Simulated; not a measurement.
# C3H5Cl: single points with varied inputs, part 2 of 2

Gaussian basis; the settings change from run to run. The steps go on from the part before.

## Step 8: r2SCAN0/def2-SVPD

Options: D3(BJ) dispersion.

in.yaml

```yaml
crystal:
  periodic: [false, false, false]
  atoms:
    - {symbol: C, position_ang: [0.052195, 1.190327, 0.041919]}
    - {symbol: C, position_ang: [-0.265485, -0.228792, 0.362745]}
    - {symbol: C, position_ang: [0.180331, -1.252027, -0.346975]}
    - {symbol: Cl, position_ang: [-0.187022, -2.894204, 0.023955]}
    - {symbol: H, position_ang: [-0.862172, 1.762360, -0.142643]}
    - {symbol: H, position_ang: [0.689070, 1.271278, -0.840666]}
    - {symbol: H, position_ang: [0.564929, 1.673824, 0.879001]}
    - {symbol: H, position_ang: [-0.896101, -0.424811, 1.225360]}
    - {symbol: H, position_ang: [0.812757, -1.144156, -1.219896]}
basis:
  gaussian: {orbitals: def2-SVPD}
hamiltonian: {xc: {name: r2SCAN0}, dispersion: d3bj}
output: {forces: true}
```

Run with:

```
dft run in.yaml --threads 2 --pin off --events-out ev --progress --plain --max-ram 32768MiB --backend cpu
```

What it wrote, cut to the lines that bear on the results:

```text
Warning: the engine holds no damping parameters fitted to this dispersion correction and functional, so the run takes those fitted to r2scan0 beside the three-body term, which d3bj leaves out (hamiltonian.dispersion, under Limitations)
Functional definition: r2SCAN0
  name "r2SCAN0"
  cite "Bursch, Neugebauer, Ehlert & Grimme, J. Chem. Phys. 156, 134105 (2022) doi:10.1063/5.0086040"
  cite "Furness, Kaplan, Ning, Perdew & Sun, J. Phys. Chem. Lett. 11, 8208 (2020) doi:10.1021/acs.jpclett.0c02405"
  cite "Furness, Kaplan, Ning, Perdew & Sun, J. Phys. Chem. Lett. 11, 9248 (2020) doi:10.1021/acs.jpclett.0c03077"
  parent r2scan
[...]
1113 factors; their error is unknown
[...]
mean field -15705.50204104 eV, -577.1665544367 hartree, gradient 1.7e-5 eV, S^2 0.000000; 0 other end points of the search recorded, 0 dependent functions left out
[...]
reference -15705.50205295 eV, -577.1665548742 hartree; 20, 20 occupied and 107, 107 virtual orbitals, 1113 factors
Total energy: -15705.55493653 eV, -577.1684983099 hartree
Atom 0 at     0.052195     1.190327     0.041919 Å, force    -0.009065    -0.053302     0.008215 eV/Å
Atom 1 at    -0.265485    -0.228792     0.362745 Å, force    -0.013850     0.237029     0.040166 eV/Å
Atom 2 at     0.180331    -1.252027    -0.346975 Å, force     0.056566    -0.018458    -0.081870 eV/Å
Atom 3 at    -0.187022    -2.894204     0.023955 Å, force    -0.053472    -0.230457     0.055001 eV/Å
Atom 4 at    -0.862172     1.762360    -0.142643 Å, force    -0.070625     0.040396    -0.009467 eV/Å
Atom 5 at     0.689070     1.271278    -0.840666 Å, force     0.044670     0.000225    -0.062224 eV/Å
Atom 6 at     0.564929     1.673824     0.879001 Å, force     0.034548     0.033997     0.065996 eV/Å
Atom 7 at    -0.896101    -0.424811     1.225360 Å, force    -0.072832    -0.029432     0.099271 eV/Å
Atom 8 at     0.812757    -1.144156    -1.219896 Å, force     0.084059     0.020004    -0.115088 eV/Å
Dipole moment:     0.047240     0.426362    -0.029186 e Å
```

Run time: 7.5 s. Hardware: 2 threads, shared host.

Largest force 0.243 eV/Å, dipole 2.07 D.

## Step 9: HSE06/def2-TZVPD

Set apart from the defaults: charge +1, multiplicity 2, atoms shaken by 0.15 Å, density fitting with cc-pVTZ-jkfit, a grid of angular degree 23, D3(BJ) dispersion.

in.yaml

```yaml
crystal:
  periodic: [false, false, false]
  atoms:
    - {symbol: C, position_ang: [0.075967, 1.102434, 0.009449]}
    - {symbol: C, position_ang: [-0.416813, -0.344697, 0.551169]}
    - {symbol: C, position_ang: [0.184252, -1.397149, -0.382661]}
    - {symbol: Cl, position_ang: [-0.057382, -2.700930, 0.104613]}
    - {symbol: H, position_ang: [-0.924070, 1.607030, -0.103374]}
    - {symbol: H, position_ang: [0.654716, 1.270910, -0.679302]}
    - {symbol: H, position_ang: [0.432717, 1.747972, 0.954867]}
    - {symbol: H, position_ang: [-0.974616, -0.763296, 1.175755]}
    - {symbol: H, position_ang: [1.014154, -1.347572, -1.138645]}
basis:
  gaussian: {orbitals: def2-TZVPD, fitting: {mean_field: cc-pVTZ-jkfit}, final_grid: {core_spheres: 8, valence_spheres: 7, degree: 23}}
total_charge: 1
magnetization: {spin_polarized: true, initial_magnetization: 1}
hamiltonian: {xc: {name: HSE06}, dispersion: d3bj}
output: {forces: true}
```

Same command.

What it wrote:

```text
Functional definition: HSE06
  name "HSE06"
  cite "Heyd, Scuseria & Ernzerhof, J. Chem. Phys. 118, 8207 (2003) doi:10.1063/1.1564060"
  cite "Krukau, Vydrov, Izmaylov & Scuseria, J. Chem. Phys. 125, 224106 (2006) doi:10.1063/1.2404663"
  cite "Heyd & Scuseria, J. Chem. Phys. 120, 7274 (2004) doi:10.1063/1.1668634"
  cite "Ernzerhof & Perdew, J. Chem. Phys. 109, 3313 (1998) doi:10.1063/1.476928"
  cite "Perdew, Burke & Ernzerhof, Phys. Rev. Lett. 77, 3865 (1996) doi:10.1103/PhysRevLett.77.3865"
  parent pbe
  parameter a = 0.25
  parameter omega = 0.11/bohr
  # The whole range is PBE's own exchange, as in plane waves. The composition of these papers is wPBEh.
  exchange = pbe_x - a*pbe_x_sr(omega) + a*exact_x_sr(omega)
  correlation = pbe_c
508 factors; integrals over basis functions are off by at most 4.2e-1 eV
508 factors; integrals over basis functions are off by at most 2.0e-6 eV
mean field evaluation 1: about -15680.1325 eV, gradient 5.4e1 eV
mean field evaluation 2: about -15664.4977 eV, gradient 7.5e1 eV
mean field evaluation 4: about -15693.9205 eV, gradient 8.7e0 eV
mean field evaluation 8: about -15694.2999 eV, gradient 2.0e-1 eV
mean field evaluation 16: about -15694.3001 eV, gradient 1.2e-4 eV
mean field -15694.30012520 eV, -576.7548916225 hartree, gradient 4.2e-5 eV, S^2 0.755506; 0 other end points of the search recorded, 0 dependent functions left out
the calculation of the forces begins
reference -15694.30017517 eV, -576.7548934586 hartree; 20, 19 occupied and 182, 183 virtual orbitals, 508 factors
Total energy: -15694.40807288 eV, -576.7588586265 hartree
Atom 0 at     0.075967     1.102434     0.009449 Å, force    -8.980836    -1.146273    12.789019 eV/Å
Atom 1 at    -0.416813    -0.344697     0.551169 Å, force     9.423745     4.908292   -12.039663 eV/Å
Atom 2 at     0.184252    -1.397149    -0.382661 Å, force     2.001197    13.109815    -1.310323 eV/Å
Atom 3 at    -0.057382    -2.700930     0.104613 Å, force    -2.504797   -14.578045     4.170827 eV/Å
Atom 4 at    -0.924070     1.607030    -0.103374 Å, force     0.719600    -0.091977    -0.392222 eV/Å
Atom 5 at     0.654716     1.270910    -0.679302 Å, force     6.235954     0.438325    -7.739409 eV/Å
Atom 6 at     0.432717     1.747972     0.954867 Å, force    -0.548107    -1.447655    -1.785300 eV/Å
Atom 7 at    -0.974616    -0.763296     1.175755 Å, force    -5.187942    -2.418631     6.014235 eV/Å
Atom 8 at     1.014154    -1.347572    -1.138645 Å, force    -1.158815     1.226148     0.292836 eV/Å
Dipole moment:     0.032456     0.269400    -0.026571 e Å
```

It took 9.1 s on 2 threads, shared host; peak memory 0.57 GiB.

Largest force 16.058 eV/Å, ⟨S²⟩ 0.756.

## Step 10: B2PLYP/aug-cc-pVDZ

Set apart from the defaults: charge +1, multiplicity 2.

in.yaml

```yaml
crystal:
  periodic: [false, false, false]
  atoms:
    - {symbol: C, position_ang: [0.052195, 1.190327, 0.041919]}
    - {symbol: C, position_ang: [-0.265485, -0.228792, 0.362745]}
    - {symbol: C, position_ang: [0.180331, -1.252027, -0.346975]}
    - {symbol: Cl, position_ang: [-0.187022, -2.894204, 0.023955]}
    - {symbol: H, position_ang: [-0.862172, 1.762360, -0.142643]}
    - {symbol: H, position_ang: [0.689070, 1.271278, -0.840666]}
    - {symbol: H, position_ang: [0.564929, 1.673824, 0.879001]}
    - {symbol: H, position_ang: [-0.896101, -0.424811, 1.225360]}
    - {symbol: H, position_ang: [0.812757, -1.144156, -1.219896]}
basis:
  gaussian: {orbitals: aug-cc-pVDZ}
total_charge: 1
magnetization: {spin_polarized: true, initial_magnetization: 1}
hamiltonian: {xc: {name: B2PLYP}}
output: {forces: true}
```

Same command.

What it wrote, cut to the lines that bear on the results:

```text
Functional definition: B2PLYP
  name "B2PLYP"
  cite "Grimme, J. Chem. Phys. 124, 034108 (2006) doi:10.1063/1.2148954"
  cite "Becke, Phys. Rev. A 38, 3098 (1988) doi:10.1103/PhysRevA.38.3098"
  cite "Lee, Yang & Parr, Phys. Rev. B 37, 785 (1988) doi:10.1103/PhysRevB.37.785"
[...]
1401 factors; integrals over basis functions are off by at most 6.7e-4 eV
[...]
mean field -15693.44947005 eV, -576.7236306224 hartree, gradient 3.3e-6 eV, S^2 0.756396; 0 other end points of the search recorded, 0 dependent functions left out
8 core orbitals not correlated: weight in the atoms' cores, before any rotation towards them, 1.000 or more for the frozen orbitals, at most 0.000 for the correlated occupied ones
reference -15693.44964353 eV, -576.7236369976 hartree; 12, 11 occupied and 121, 122 virtual orbitals, 1401 factors
second order -18.00294482 eV of doubles, -0.00000000 eV of singles
[...]
Total energy: -15698.31043864 eV, -576.9022679229 hartree
Atom 0 at     0.052195     1.190327     0.041919 Å, force     0.334048    -0.835097    -0.540936 eV/Å
Atom 1 at    -0.265485    -0.228792     0.362745 Å, force    -1.436397     3.761362     2.328133 eV/Å
Atom 2 at     0.180331    -1.252027    -0.346975 Å, force     1.226815    -4.366267    -2.087972 eV/Å
Atom 3 at    -0.187022    -2.894204     0.023955 Å, force     0.182243     1.318991    -0.140319 eV/Å
Atom 4 at    -0.862172     1.762360    -0.142643 Å, force    -0.402602     0.101977     0.168720 eV/Å
Atom 5 at     0.689070     1.271278    -0.840666 Å, force     0.108223     0.005290    -0.149975 eV/Å
Atom 6 at     0.564929     1.673824     0.879001 Å, force    -0.022130     0.078454     0.441040 eV/Å
Atom 7 at    -0.896101    -0.424811     1.225360 Å, force    -0.190313    -0.043587     0.261711 eV/Å
Atom 8 at     0.812757    -1.144156    -1.219896 Å, force     0.200112    -0.021124    -0.280403 eV/Å
Dipole moment:     0.036078     0.532317    -0.004425 e Å
```

It took 29 s on 2 threads, shared host; peak memory 0.86 GiB.

Largest force 4.993 eV/Å, ⟨S²⟩ 0.756.

## Step 11: All runs side by side

```csv
level,charge,multiplicity,geometry,functions,energy (eV),time
SPW92/x2c-TZVPPall,0,3,relaxed,205,-15680.638,6 s
revPBE0/pcseg-2,0,1,relaxed,194,-15713.524,3.6 s
wB97X/cc-pVTZ-DK,0,1,relaxed,194,-15755.379,6.5 s
PBEsol/aug-cc-pVDZ,0,3,scaled,141,-15668.832,26 s
revPBE/aug-cc-pVDZ,0,1,relaxed,141,-15712.049,3.3 s
PBE/x2c-TZVPPall,0,1,relaxed,205,-15746.945,3.5 s
r2SCAN0/def2-SVPD,0,1,relaxed,127,-15705.555,7.5 s
HSE06/def2-TZVPD,1,2,shaken,202,-15694.408,9.1 s
B2PLYP/aug-cc-pVDZ,1,2,relaxed,141,-15698.310,29 s
```

## Step 12: Results

This closing draws on all 2 parts.

| quantity | value |
| --- | --- |
| runs | 9 |
| quickest | revPBE/aug-cc-pVDZ, 3.3 s |
| slowest | B2PLYP/aug-cc-pVDZ, 29 s |
| spread of total energies, same state and geometry | 49.8 eV |
| dipole, same state and geometry | 1.76 to 2.07 D |

In words: Run time spans a factor of 9, from revPBE/aug-cc-pVDZ to B2PLYP/aug-cc-pVDZ. The jobs differ in tasks and options as well as level. Total energies at one charge and spin differ by 50 eV between levels, so only differences within one level mean anything. Some of these runs are scalar-relativistic and others not, which shifts the totals of all-electron atoms past neon by eV; core potentials, where a basis has them, take the core out of the total altogether. At the PBE0-D4/def2-TZVP geometry and in the same state, runs without warnings or point charges leave forces up to 0.94 eV/Å (revPBE/aug-cc-pVDZ). At that geometry and state the dipole changes by 17 % between the lowest and highest value.
